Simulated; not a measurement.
InAs (zinc blende, F-43m), a = 6.026 Å, b = 6.026 Å, c = 6.026 Å, α = 90.00°, β = 90.00°, γ = 90.00°; the cell used has 2 atoms.

Relaxed with LDA.

**Question.** Decompose the optical modes at the zone centre into irreducible representations, and say which are infrared and Raman allowed.

**Answer.** Point group -43m: Γ_opt = T2. Infrared: T2. Raman: T2.

**Question.** Assign frequencies (DFPT, LDA in a plane-wave PAW code).

**Answer.** T2 215 cm⁻¹.

Symmetry was held in the LDA relaxation; of distortions, only those at the zone centre were tested. The measured gap is 0.44 eV (E0, Γ; static lattice; as given in arXiv:2302.06325), which this level misses. As this level gives no gap, phonon frequencies hold no LO–TO term and depend on the k-mesh and smearing (Fermi–Dirac, 0.1 eV here).

Potentials: the later of the program's two PAW sets.
